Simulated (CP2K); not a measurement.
**H2O (water) at PBE0/TZV2P-MOLOPT-PBE0-GTH (core potential)**

Wanted: the energy of H2O (water). 

The results are computed with CP2K 2026.2.

1 further run of the same task is left out (set aside as unsound or not needed).

**Experimental background.**

NIST CCCBDB quotes, for the gas: dipole moment 1.85 D.

The runs below are set against these values where they give the same quantity.

### 1 The structure to begin with

H2O: 3 atoms, total charge 0, spin state singlet. As SMILES, `O`. The shape is that of a PBE0-D4/def2-TZVP optimisation.

Bond lengths: O1–H2 0.960 Å, O1–H3 0.960 Å. Angles: H2–O1–H3 105.1°.

### 2 The energy at PBE0/TZV2P-MOLOPT-PBE0-GTH (core potential)

gas.inp reads:

```
&FORCE_EVAL
   METHOD QUICKSTEP
   &DFT
      BASIS_SET_FILE_NAME BASIS_MOLOPT_UZH
      BASIS_SET_FILE_NAME BASIS_ADMM_UZH
      POTENTIAL_FILE_NAME POTENTIAL_UZH
      &QS
         METHOD GPW
         EPS_DEFAULT 1.0E-10
      &END QS
      &MGRID
         CUTOFF 400
         REL_CUTOFF 50
         NGRIDS 4
      &END MGRID
      &POISSON
         PERIODIC NONE
         POISSON_SOLVER WAVELET
      &END POISSON
      &SCF
         SCF_GUESS ATOMIC
         EPS_SCF 1.0E-06
         MAX_SCF 80
         ADDED_MOS 10
         &DIAGONALIZATION
            ALGORITHM STANDARD
         &END DIAGONALIZATION
         &MIXING
            METHOD DIRECT_P_MIXING
            ALPHA 0.4
         &END MIXING
      &END SCF
      &XC
         &XC_FUNCTIONAL
            &PBE
               SCALE_X 0.75
               SCALE_C 1.0
            &END PBE
         &END XC_FUNCTIONAL
         &HF
            FRACTION 0.25
            &SCREENING
               EPS_SCHWARZ 1.0E-09
            &END SCREENING
            &MEMORY
               MAX_MEMORY 1050
            &END MEMORY
         &END HF
      &END XC
      &AUXILIARY_DENSITY_MATRIX_METHOD
         ADMM_TYPE ADMMS
         EXCH_CORRECTION_FUNC PBEX
      &END AUXILIARY_DENSITY_MATRIX_METHOD
      &PRINT
         &MOMENTS
            PERIODIC F
            REFERENCE COM
            MAX_MOMENT 1
         &END MOMENTS
         &MO ON
            ENERGIES T
            OCCUPATION_NUMBERS T
            NDIGITS 6
            &EACH
               QS_SCF 0
            &END EACH
            ADD_LAST NUMERIC
         &END MO
         &HIRSHFELD OFF
         &END HIRSHFELD
      &END PRINT
   &END DFT
   &SUBSYS
      &CELL
         ABC 11.3 11.3 11.3
         PERIODIC NONE
      &END CELL
      &COORD
         O      5.265400     5.950300     5.439100
         H      6.034600     6.298500     5.895000
         H      5.404300     5.001500     5.405000
      &END COORD
      &KIND O
         BASIS_SET ORB TZV2P-MOLOPT-PBE0-GTH-q6
         BASIS_SET AUX_FIT admm-tzp-q6
         POTENTIAL GTH-PBE0-q6
      &END KIND
      &KIND H
         BASIS_SET ORB TZV2P-MOLOPT-PBE0-GTH-q1
         BASIS_SET AUX_FIT admm-tzp-q1
         POTENTIAL GTH-PBE0-q1
      &END KIND
   &END SUBSYS
&END FORCE_EVAL

&GLOBAL
   PROJECT_NAME gas
   RUN_TYPE ENERGY
   PRINT_LEVEL MEDIUM
&END GLOBAL
```

Run with:

```console
OMP_NUM_THREADS=1 cp2k.psmp -i gas.inp -o gas.out
```

Standard output:

```text
CP2K| version string:                                       CP2K version 2026.2
[...]
 GLOBAL| Method name                                                        CP2K
[...]
 GLOBAL| Run type                                                         ENERGY
[...]
 DFT| Spin restricted Kohn-Sham (RKS) calculation                            RKS
 DFT| Multiplicity                                                             1
[...]
 DFT| Charge                                                                   0
[...]
 FUNCTIONAL| PBE:
 QS| Method:                                                                 GPW
[...]
 QS| Density cutoff [a.u.]:                                                200.0
[...]
 QS| Relative density cutoff [a.u.]:                                        25.0
[...]
                             - Atoms:                                          3
[...]
                             - Spherical basis functions:                     57
[...]
 Number of electrons:                                                          8
[...]
     1 P_Mix/Diag. 0.40E+00    4.1     2.12671412       -15.7592492433 -1.58E+01
[...]
    14 DIIS/Diag.  0.12E-05    3.4     0.00000044       -17.2074530882 -9.83E-11
  *** SCF run converged in    14 steps ***
[...]
  Overlap energy of the core charge distribution:               0.00000007754590
  Self energy of the core charge distribution:                -43.97731770063159
  Core Hamiltonian energy:                                     12.83644659337565
  Hartree energy:                                              18.15136267290420
  Exchange-correlation energy:                                 -3.23663523384120
  Hartree-Fock Exchange energy:                                -0.98130949753369
  Total energy:                                               -17.20745308818074
[...]
                     Mulliken Population Analysis
 #  Atom  Element  Kind  Atomic population                           Net charge
       1     O        1          6.240133                             -0.240133
       2     H        2          0.879884                              0.120116
       3     H        2          0.879983                              0.120017
 # Total charge                              8.000000                 -0.000000
[...]
  Dipole moment [Debye]
    X=  0.1514886E+01 Y= -0.1001771E+01 Z=  0.7036300E+00  Total=      1.9476965
 ENERGY| Total FORCE_EVAL ( QS ) energy [hartree]            -17.207453088180738
[...]
```

It took 50 s on 1 thread of Arm Neoverse V1, shared host; peak memory 1.1 GiB.

### 3 What came out

Level: PBE0/TZV2P-MOLOPT-PBE0-GTH (core potential).

| quantity | value |
| --- | --- |
| total energy | -17.20745 Eh |
| dipole moment | 1.95 D |
| HOMO energy | -8.94 eV |
| LUMO energy | 1.79 eV |
| HOMO–LUMO gap | 10.73 eV |

**Reading.** The measured dipole moment is 1.85 D (NIST CCCBDB); the computed value is 0.10 D (5 %) too high.
